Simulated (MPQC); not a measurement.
**singlet [C3H3]+: a chain of runs**

Aim: a single-point energy (singlet [C3H3]+, MP2/pc-0), then a single-point energy (doublet C3H3, ZAPT2/pc-1), then the energy (singlet [C3H3]+, MP2/pc-1), then the energy (doublet C3H3, ZAPT2/pc-2), then the energy (singlet [C3H3]+, MP2/pc-2) of C3H3. 

The calculation is run with MPQC 2.3.1.

4 further runs of the same task are left out: 4 set aside as unsound or not needed.

**What is known from experiment.**

Propargyl radical, C₃H₃: measured properties of the free and matrix-isolated molecule

Propargyl, H₂C–C≡CH, is a planar, resonance-stabilized radical whose unpaired electron is shared between the CH₂ carbon and the terminal acetylenic carbon. Its nearly linear carbon chain makes it a near-prolate top with one large and two small, nearly equal rotational constants.

For the gas-phase ground vibrational state, a combined fit to laboratory and interstellar rotational lines gives B = 9523.6746 ± 0.0041 MHz and C = 9206.8776 ± 0.0041 MHz (3σ) [1]. Earlier high-resolution infrared work gave A = 9.60847 ± 0.00018 cm⁻¹ and (B+C)/2 = 0.312386 ± 0.000012 cm⁻¹ (1σ), as quoted in [2]; the latter agrees with the rotational fit within its uncertainty.

The rotational fit also shows hyperfine coupling at both ends of the chain. The Fermi contact constants are −54.20 ± 0.12 MHz for the two equivalent methylenic hydrogens and −36.322 ± 0.025 MHz for the acetylenic one [1]. The dipolar components are T_aa = 17.400 ± 0.026 and T_bb = −17.220 ± 0.038 MHz for the acetylenic hydrogen, and T_aa = −14.122 ± 0.020 MHz for the methylenic ones (all 3σ) [1].

The dipole moment is small: Stark spectra in superfluid helium droplets, fitted with a rotational temperature of 0.37 K, give −0.150 ± 0.005 D, the magnitude being measured and the sign taken from ab initio calculation [2]. The equal magnitude adopted from earlier work in [1] appears to be the same determination.

The acetylenic C–H stretch has its band origin at 3322.292 ± 0.010 cm⁻¹ in the gas phase, quoted from earlier work, and at 3322.15 ± 0.01 cm⁻¹ in helium droplets [2]. In an argon matrix at 4 K, a band at 3309 cm⁻¹ is assigned to propargyl formed by pyrolysis of 2-cyclopentenone [4]; its lower position is probably a matrix shift. Earlier rare-gas matrix work also identified bands at 484 and 686 cm⁻¹ [2]. A harmonic calculation should place the C–H stretch roughly 130 cm⁻¹ above the observed fundamental.

The adiabatic ionization energy is 8.70 eV, from a strong band in the mass-selected threshold photoelectron spectrum of pyrolysis products, assigned with the help of a Franck–Condon simulation [3].

Sources

[1] "Detection of the propargyl radical at lambda 3 mm" (2021, arXiv:2112.05370)
[2] "Free Radicals in Superfluid Liquid Helium Nanodroplets: A Pyrolysis Source for the Production of Propargyl Radical" (2006, arXiv:physics/0608086)
[3] "Decomposition of Picolyl Radicals at High Temperature: A Mass Selective Threshold Photoelectron Spectroscopy Study" (2019, doi:10.1002/chem.201903937)
[4] "Thermal Decomposition of 2-Cyclopentenone" (2024, doi:10.1021/acs.jpca.4c05532)

This is context; the session makes no direct comparison.

### Step 1. Starting point

[C3H3]+: 6 atoms, total charge +1, spin state singlet. SMILES of the parent species: `C#C[CH2]`. The coordinates come from a GFN2-xTB relaxation. That shape belongs to the parent species and isn't relaxed for this state.

Bond lengths: C1–C2 1.219 Å, C2–C3 1.352 Å, C1–H4 1.048 Å, C3–H5 1.075 Å, C3–H6 1.075 Å. Angles: C1–C2–C3 179.9°, C2–C1–H4 180.0°, C2–C3–H5 120.7°, C2–C3–H6 120.6°, H5–C3–H6 118.7°.

### Step 2. The energy at MP2/pc-0 (run 1)

The input, mol.in:

```
molecule<Molecule>: (
   symmetry = c1
   unit = angstrom
   { atoms geometry } = {
      C  [ -1.242790      -0.600410      -0.579260 ]
      C  [ -0.230430      -0.112270      -0.106650 ]
      C  [ 0.892220       0.430790       0.415890 ]
      H  [ -2.112640      -1.020740      -0.985480 ]
      H  [ 1.808900       0.441380      -0.145140 ]
      H  [ 0.884730       0.861250       1.400630 ]
   }
)
basis<GaussianBasisSet>: (
   name = "pc-0"
   molecule = $:molecule
   basisdir = "."
   puream = yes
)
mpqc: (
   checkpoint = no
   savestate = no
   restart = no
   do_energy = yes
   do_gradient = no
   optimize = no
   mole<MBPT2>: (
      molecule = $:molecule
      basis = $:basis
      memory = 1000000000
      method = mp
      nfzc = 3
      reference<CLHF>: (
         molecule = $:molecule
         basis = $:basis
         total_charge = 1
         memory = 1000000000
         print_evals = yes
         maxiter = 70
         value_accuracy = 1e-08
         guess_wavefunction<CLHF>: (
            molecule = $:molecule
            total_charge = 1
            memory = 1000000000
            value_accuracy = 1e-3
            basis<GaussianBasisSet>: (
               name = "STO-3G"
               molecule = $:molecule
            )
         )
      )
   )
)
```

The basis set pc-0 is read from a file made from the Basis Set Exchange's data (not shown).

Launch:

```sh
mpqc mol.in > mol.out
```

Output, cut to the lines that bear on the results:

```text
MPQC: Massively Parallel Quantum Chemistry
[...]
  LUMO is    11   A =  -0.263901
  total scf energy = -114.6232193754
[...]
  MP2 correlation energy [au]:         -0.225142547737
  MP2 energy [au]:                   -114.848361923143
Value of the MolecularEnergy: -114.8483619231
[...]
        symmetry = c1
[...]
```

Wall time 0.54 s (1 thread of Arm Neoverse V2, shared host); peak memory 0.085 GiB.

### Step 3. Doublet neutral C3H3: a single-point energy at ZAPT2/pc-1 (run 2)

Edit mol.in of step 2 so:

```diff
@@ -13,3 +13,3 @@
 basis<GaussianBasisSet>: (
-   name = "pc-0"
+   name = "pc-1"
    molecule = $:molecule
@@ -29,8 +29,9 @@
       memory = 1000000000
-      method = mp
+      method = zapt
       nfzc = 3
-      reference<CLHF>: (
+      reference<HSOSHF>: (
          molecule = $:molecule
          basis = $:basis
-         total_charge = 1
+         total_charge = 0
+         multiplicity = 2
          memory = 1000000000
@@ -39,5 +40,6 @@
          value_accuracy = 1e-08
-         guess_wavefunction<CLHF>: (
+         guess_wavefunction<HSOSHF>: (
             molecule = $:molecule
-            total_charge = 1
+            total_charge = 0
+            multiplicity = 2
             memory = 1000000000
```

The basis set pc-1 is read from a file made from the Basis Set Exchange's data (not shown).

Launch:

```sh
mpqc mol.in > mol.out
```

Output, cut to the lines that bear on the results:

```text
MPQC: Massively Parallel Quantum Chemistry
[...]
   npass  rest  nbasis  nshell  nfuncmax  ndocc  nsocc  nvir  nfzc  nfzv
[...]
  LUMO is    12   A =   0.174097
  total scf energy = -115.2056330653
[...]
Value of the MolecularEnergy: -115.5806414952
[...]
        symmetry = c1
[...]
```

Run time: 6.3 s. Hardware: 1 thread of Arm Neoverse V2, shared host; peak memory 0.32 GiB.

### Step 4. A single-point energy at MP2/pc-1 (run 3)

Edit mol.in of step 3 so:

```diff
@@ -29,9 +29,8 @@
       memory = 1000000000
-      method = zapt
+      method = mp
       nfzc = 3
-      reference<HSOSHF>: (
+      reference<CLHF>: (
          molecule = $:molecule
          basis = $:basis
-         total_charge = 0
-         multiplicity = 2
+         total_charge = 1
          memory = 1000000000
@@ -40,6 +39,5 @@
          value_accuracy = 1e-08
-         guess_wavefunction<HSOSHF>: (
+         guess_wavefunction<CLHF>: (
             molecule = $:molecule
-            total_charge = 0
-            multiplicity = 2
+            total_charge = 1
             memory = 1000000000
```

The basis set pc-1 is read from a file made from the Basis Set Exchange's data (not shown).

Launch:

```sh
mpqc mol.in > mol.out
```

Output, cut to the lines that bear on the results:

```text
MPQC: Massively Parallel Quantum Chemistry
[...]
  LUMO is    11   A =  -0.255177
  total scf energy = -114.9170232861
[...]
  MP2 correlation energy [au]:         -0.355046204006
  MP2 energy [au]:                   -115.272069490118
Value of the MolecularEnergy: -115.2720694901
[...]
        symmetry = c1
[...]
```

It took 4.2 s on 1 thread of Arm Neoverse V2, shared host; peak memory 0.21 GiB.

Run 4 isn't shown in full; the table further down has it.

### Step 5. The energy at MP2/pc-2 (run 5)

Edit mol.in of step 4 so:

```diff
@@ -13,3 +13,3 @@
 basis<GaussianBasisSet>: (
-   name = "pc-1"
+   name = "pc-2"
    molecule = $:molecule
```

The basis set pc-2 is read from a file made from the Basis Set Exchange's data (not shown).

Launch:

```sh
mpqc mol.in > mol.out
```

Output, cut to the lines that bear on the results:

```text
MPQC: Massively Parallel Quantum Chemistry
[...]
  LUMO is    11   A =  -0.252093
  total scf energy = -114.9896231979
[...]
  MP2 correlation energy [au]:         -0.420129433682
  MP2 energy [au]:                   -115.409752631602
Value of the MolecularEnergy: -115.4097526316
[...]
        symmetry = c1
[...]
```

It took 55 s on 1 thread of Arm Neoverse V2, shared host; peak memory 0.5 GiB.

### Step 6. Overview of the runs

```
run       level  partner  energy (Eh)  HOMO energy (eV)  LUMO energy (eV)  HOMO–LUMO gap (eV)  wall time
  1    MP2/pc-0   cation  -114.848362            -18.59             -7.18               11.41     0.54 s
  2  ZAPT2/pc-1     base  -115.580641                 –                 –                   –      6.3 s
  3    MP2/pc-1   cation  -115.272069            -18.30             -6.94               11.36      4.2 s
  4  ZAPT2/pc-2     base  -115.724422                 –                 –                   –       76 s
  5    MP2/pc-2   cation  -115.409753            -18.25             -6.86               11.39       55 s
```

### Step 7. Summary of results

| quantity | value |
| --- | --- |
| run 5, MP2/pc-2: total energy | -115.40975 Eh |
| run 5, MP2/pc-2: HOMO energy (Hartree–Fock orbitals) | -18.25 eV |
| run 5, MP2/pc-2: LUMO energy (Hartree–Fock orbitals) | -6.86 eV |
| run 5, MP2/pc-2: HOMO–LUMO gap (Hartree–Fock orbitals) | 11.39 eV |
| run 5, MP2/pc-2: correlation energy (3 core orbitals frozen) | -420.1 mEh |

All runs together took 2.4 min, the longest 76 s.
